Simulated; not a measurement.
Problem. Mo (bcc (W type), space group No. 229) is relaxed with the unnamed program at the LDA level (PAW). What lattice parameters of the conventional cell result?

Solution. a = 3.111 Å.

Measured, for comparison: a (Å) 3.141 [static lattice; 0 K; as given in Daniel Mejia-Rodriguez, S. B. Trickey, Physical review. B. (2018), arXiv:1807.09216] against 3.111. The calculation is for a static lattice.

Space group Im-3m (bcc (W type)). Symmetry was held in the LDA relaxation. The run is not spin-polarised.

Potentials: the later of the program's two PAW sets.
